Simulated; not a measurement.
# SiF+ (triplet): one geometry, many settings at distance Si1–F2 = 1.746 Å

Aim: run SiF+ (triplet) at one geometry under a spread of methods and options, and see what each costs and gives.

Method: the settings change from run to run; program: unnamed code, Gaussian basis.

29 further runs of the same task are left out: 9 for a known fault of the program, 14 that didn't finish, 6 set aside as unsound or not needed.

## Step 1: The system

The geometry derives from a PBE0/def2-TZVP stationary point (not a proven minimum). One bond is set to the value named and the two fragments are kept rigid.

2 atoms, charge 1, spin multiplicity 3.

Atoms are counted from 1 here; the program's logs count them from 0.

Bond lengths: Si1–F2 1.746 Å.

## Step 2: CCSD on UHF/cc-pVTZ

in.yaml reads:

```yaml
crystal:
  periodic: [false, false, false]
  atoms:
    - {symbol: Si, position_ang: [0.000000, 0.000000, 0.000000]}
    - {symbol: F, position_ang: [0.000000, 0.000000, 1.746000]}
basis:
  gaussian: {orbitals: cc-pVTZ}
total_charge: 1
magnetization: {spin_polarized: true, initial_magnetization: 2}
correlation: {method: ccsd, electrons: outside_noble_gas}
accuracy: high
scf: {omitted_lower_state_checks: [cluster_reference]}
```

Command:

```console
> dft run in.yaml --threads 1 --pin off --events-out ev --progress --plain --max-ram 2393MiB
```

What it wrote (excerpt; [...] marks lines left out):

```text
Functional definition: HF
  name "HF"
  cite "Fock, Z. Phys. 61, 126 (1930) doi:10.1007/BF01340294"
  parent pbe
[...]
886 factors; integrals over basis functions are off by at most 3.1e-9 eV
[...]
mean field -10557.88460656 eV, -387.9951028997 hartree, gradient 4.1e-8 eV, S^2 2.017284; 9 other end points of the search recorded, 0 dependent functions left out
6 core orbitals not correlated: weight in the atoms' cores, before any rotation towards them, 1.000 or more for the frozen orbitals, at most 0.000 for the correlated occupied ones
reference -10557.88460656 eV, -387.9951028997 hartree; 6, 4 occupied and 52, 54 virtual orbitals, 886 factors
second order -8.14207128 eV of doubles, -0.00000000 eV of singles
cycle   1  -7.91099916 eV  change    2.3e-1 eV  update   9.2e-2
[...]
cycle  25  -8.25170420 eV  change   4.6e-10 eV  update  5.5e-10
Total energy: -10566.13631076 eV, -388.2983474359 hartree
Checks for a lower state left out: cluster_reference
```

Run time: 4.9 s. Hardware: 1 thread of Arm Neoverse V2, shared host; peak memory 0.27 GiB.

From the report: ⟨S²⟩ of the determinant 2.017 (pure triplet: 2.00); correlation -8.2517 eV; T1 0.026; largest double amplitude 0.05.

## Step 3: BCCD(T) on ROHF/def2-mTZVP

in.yaml reads:

```yaml
crystal:
  periodic: [false, false, false]
  atoms:
    - {symbol: Si, position_ang: [0.000000, 0.000000, 0.000000]}
    - {symbol: F, position_ang: [0.000000, 0.000000, 1.746000]}
basis:
  gaussian: {orbitals: def2-mTZVP, point_charges: [{charge: 0.50, position_ang: [3.060, 0.133, 0.693]}]}
total_charge: 1
magnetization: {spin_polarized: false, initial_magnetization: 2}
correlation: {method: bccd_t, electrons: outside_noble_gas}
```

The command is unchanged.

What it wrote (excerpt; [...] marks lines left out):

```text
Functional definition: HF
  name "HF"
  cite "Fock, Z. Phys. 61, 126 (1930) doi:10.1007/BF01340294"
  parent pbe
[...]
329 factors; integrals over basis functions are off by at most 1.2e-3 eV
[...]
mean field -10555.39146401 eV, -387.9034816010 hartree, gradient 6.8e-7 eV, S^2 2.000000; 12 other end points of the search recorded, 0 dependent functions left out
[...]
determinant -10555.39146401 eV, -387.9034816010 hartree, with singles and doubles -10561.99084367 eV, -388.1460043303 hartree
determinant -10555.15005687 eV, -387.8946100522 hartree, with singles and doubles -10561.75374289 eV, -388.1372910376 hartree
determinant -10553.84154373 eV, -387.8465230813 hartree, with singles and doubles -10559.76049861 eV, -388.0640406611 hartree
determinant -10553.72680316 eV, -387.8423064432 hartree, with singles and doubles -10559.67172763 eV, -388.0607783880 hartree
determinant -10553.49662712 eV, -387.8338476298 hartree, with singles and doubles -10559.43754302 eV, -388.0521722621 hartree
determinant -10555.39146401 eV, -387.9034816010 hartree, with singles and doubles -10561.99562658 eV, -388.1461800990 hartree
determinant -10555.15005687 eV, -387.8946100522 hartree, with singles and doubles -10561.75850430 eV, -388.1374660160 hartree
6 core orbitals not correlated: weight in the atoms' cores, before any rotation towards them, 1.000 or more for the frozen orbitals, at most 0.000 for the correlated occupied ones
reference -10555.39146401 eV, -387.9034816010 hartree; 6, 4 occupied and 29, 31 virtual orbitals, 329 factors
second order -6.50599485 eV of doubles, -0.03253542 eV of singles
cycle   1  -6.54942221 eV  change    5.5e-2 eV  update   2.9e-2
[...]
cycle  11  -6.55913777 eV  change    1.8e-6 eV  update   9.1e-6
perturbative correction -0.28369315 eV, -0.0104255309 hartree
Total energy: -10562.23429492 eV, -388.1549509988 hartree
```

It took 4.3 s on 1 thread of Arm Neoverse V2, shared host.

From the report: correlation -6.8428 eV; largest double amplitude 0.05.

## Step 4: BCCD(T) on ROHF/cc-pVDZ

in.yaml reads:

```yaml
crystal:
  periodic: [false, false, false]
  atoms:
    - {symbol: Si, position_ang: [0.000000, 0.000000, 0.000000]}
    - {symbol: F, position_ang: [0.000000, 0.000000, 1.746000]}
basis:
  gaussian: {orbitals: cc-pVDZ}
total_charge: 1
magnetization: {spin_polarized: false, initial_magnetization: 2}
hamiltonian: {pseudopotentials: {relativity: none}}
correlation: {method: bccd_t, electrons: all, diis_vectors: 2}
scf: {lower_state_search: off}
```

Launched as before.

What it wrote (excerpt; [...] marks lines left out):

```text
Functional definition: HF
  name "HF"
  cite "Fock, Z. Phys. 61, 126 (1930) doi:10.1007/BF01340294"
  parent pbe
[...]
314 factors; integrals over basis functions are off by at most 9.2e-4 eV
[...]
mean field -10556.45410242 eV, -387.9425328424 hartree, gradient 2.2e-6 eV, S^2 2.000000; 0 other end points of the search recorded, 0 dependent functions left out
reference -10556.45410242 eV, -387.9425328424 hartree; 12, 10 occupied and 20, 22 virtual orbitals, 314 factors
second order -6.49444788 eV of doubles, -0.03394443 eV of singles
cycle   1  -6.34145860 eV  change    1.9e-1 eV  update   1.0e-1
[...]
cycle  19  -6.66652073 eV  change   -4.6e-6 eV  update   1.2e-5
perturbative correction -0.23044039 eV, -0.0084685281 hartree
Total energy: -10563.35106354 eV, -388.1959914887 hartree
Checks for a lower state left out: stability, starts, cluster_reference, orbital_swaps, neighbouring_geometries, increment
```

Run time: 1.1 s. Hardware: 1 thread of Arm Neoverse V2, shared host.

From the report: correlation -6.8970 eV; largest double amplitude 0.05.

## Step 5: CASCI(10,6)/6-31G

in.yaml reads:

```yaml
crystal:
  periodic: [false, false, false]
  atoms:
    - {symbol: Si, position_ang: [0.000000, 0.000000, 0.000000]}
    - {symbol: F, position_ang: [0.000000, 0.000000, 1.746000]}
basis:
  gaussian: {orbitals: 6-31G}
total_charge: 1
magnetization: {spin_polarized: false, initial_magnetization: 2}
correlation: {active_space: {window: {electrons: 10, orbitals: 6}, fixed_orbitals: true, states: [{multiplicity: 3, weights: [0.5, 0.5, 0.5]}], root: 0}}
```

Same command.

What it wrote (excerpt; [...] marks lines left out):

```text
Functional definition: HF
  name "HF"
  cite "Fock, Z. Phys. 61, 126 (1930) doi:10.1007/BF01340294"
  parent pbe
[...]
390 factors; integrals over basis functions are off by at most 3.1e-8 eV
[...]
mean field -10554.73474537 eV, -387.8793476362 hartree, gradient 2.7e-6 eV, S^2 2.000000; 10 other end points of the search recorded, 0 dependent functions left out
reference -10554.73474537 eV, -387.8793476362 hartree; 12, 10 occupied and 10, 12 virtual orbitals, 390 factors
state -10554.75716700 eV, -387.8801716158 hartree
state -10549.12481765 eV, -387.6731865952 hartree
state -10548.96401894 eV, -387.6672773515 hartree
Total energy: -10554.75716700 eV, -387.8801716158 hartree
```

Wall time 0.33 s (1 thread of Arm Neoverse V2, shared host).

From the report: 12 determinants; active occupations (of the averaged states) 2.00, 2.00, 1.67, 1.67, 1.67, 1.00.

## Step 6: NEVPT2(6,8)/6-31G

in.yaml reads:

```yaml
crystal:
  periodic: [false, false, false]
  atoms:
    - {symbol: Si, position_ang: [0.000000, 0.000000, 0.000000]}
    - {symbol: F, position_ang: [0.000000, 0.000000, 1.746000]}
basis:
  gaussian: {orbitals: 6-31G}
total_charge: 1
magnetization: {spin_polarized: false, initial_magnetization: 2}
correlation: {method: sc_nevpt2, electrons: valence, active_space: {window: {electrons: 6, orbitals: 8}}}
output: {forces: true}
```

Launched as before.

What it wrote (excerpt; [...] marks lines left out):

```text
Functional definition: HF
  name "HF"
  cite "Fock, Z. Phys. 61, 126 (1930) doi:10.1007/BF01340294"
  parent pbe
[...]
215 factors; integrals over basis functions are off by at most 1.9e-4 eV
[...]
mean field -10554.73456493 eV, -387.8793410050 hartree, gradient 1.8e-6 eV, S^2 2.000000; 10 other end points of the search recorded, 0 dependent functions left out
reference -10554.73456493 eV, -387.8793410050 hartree; 12, 10 occupied and 10, 12 virtual orbitals, 215 factors
state -10556.85463416 eV, -387.9572521124 hartree
state -10556.85463416 eV, -387.9572521124 hartree; corrected -10558.87966100 eV, -388.0316704761 hartree
[...]
Total energy: -10558.87966100 eV, -388.0316704761 hartree
Atom 0 at     0.000000     0.000000     0.000000 Å, force    -0.000000     0.000000     0.815291 eV/Å
Atom 1 at     0.000000     0.000000     1.746000 Å, force     0.000000    -0.000000    -0.815291 eV/Å
Dipole moment:    -0.000000     0.000000    -1.048955 e Å
```

Run time: 14 s. Hardware: 1 thread of Arm Neoverse V2, shared host.

From the report: 1,568 determinants; active occupations 1.96, 1.94, 1.01, 1.00, 0.04, 0.04, 0.01, 0.00.

## Step 7: The runs in one table

| level | correlated | functions | energy (eV) | time |
| --- | --- | --- | --- | --- |
| CCSD on UHF/cc-pVTZ | outside noble gas | 64 | -10566.1363 | 4.9 s |
| BCCD(T) on ROHF/def2-mTZVP (beside a point charge) | outside noble gas | 41 | -10562.2343 | 4.3 s |
| BCCD(T) on ROHF/cc-pVDZ | all | 32 | -10563.3511 | 1.1 s |
| CASCI(10,6)/6-31G (lowest root of an average) |  | 22 | -10554.7572 | 0.33 s |
| NEVPT2(6,8)/6-31G | valence | 22 | -10558.8797 | 14 s |

## Step 8: Outcome

| quantity | value |
| --- | --- |
| runs | 5 |
| quickest | CASCI(10,6)/6-31G (lowest root of an average), 0.33 s |
| slowest | NEVPT2(6,8)/6-31G, 14 s |

Total energies in different bases, with other cores or another treatment of relativity can't be set against each other. NEVPT2(6,8)/6-31G took 41 times as long as CASCI(10,6)/6-31G (lowest root of an average); the jobs differ in more than the method.
